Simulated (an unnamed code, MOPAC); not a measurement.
## How well does each level of theory give the equilibrium lattice constant a of litharge PbO?

Reference value: 3.975 Å (measured, room temperature, no zero-point or thermal correction, sources range from 3.964 to 3.975; as tabulated in Canepa et al. (2012), arXiv:1204.2842).

Question: Put these levels in order of the equilibrium lattice constant a that they give for litharge PbO, smallest first: LDA (unnamed code), PBE (unnamed code), PBE-D3(BJ) (unnamed code), PM7 semi-empirical Hartree-Fock (MOPAC) (MOPAC).

Answer: PM7 semi-empirical Hartree-Fock (MOPAC) (3.693 Å), LDA (3.944 Å), PBE-D3(BJ) (4.034 Å), PBE (4.056 Å)

Differences against the reference: PM7 semi-empirical Hartree-Fock (MOPAC) -7.09 %, LDA -0.78 %, PBE +2.04 %, PBE-D3(BJ) +1.48 %.

The reference has no zero-point or thermal correction, while the calculations are for a static lattice, so the differences are not the levels' errors alone. A static lattice is as a rule a little smaller than the measured one.  Density-functional levels without +SOC have no spin–orbit coupling. LDA, PBE: the cell comes from a level without a dispersion term, which matters for the spacing of layers, chains or molecules. PBE-D3(BJ): a distance in the relaxed structure lies near a switch of the dispersion term, which can move the cell. PM7 semi-empirical Hartree-Fock (MOPAC): the method was fitted mainly to molecules. PM7 semi-empirical Hartree-Fock (MOPAC): the run uses a supercell at the zone centre in place of a k mesh. Cutoffs differ between the levels. The unnamed code's density-functional and Hartree–Fock values are scalar-relativistic unless marked +SOC, with PAW data made under PBE.

Differences are worked out from the printed values.
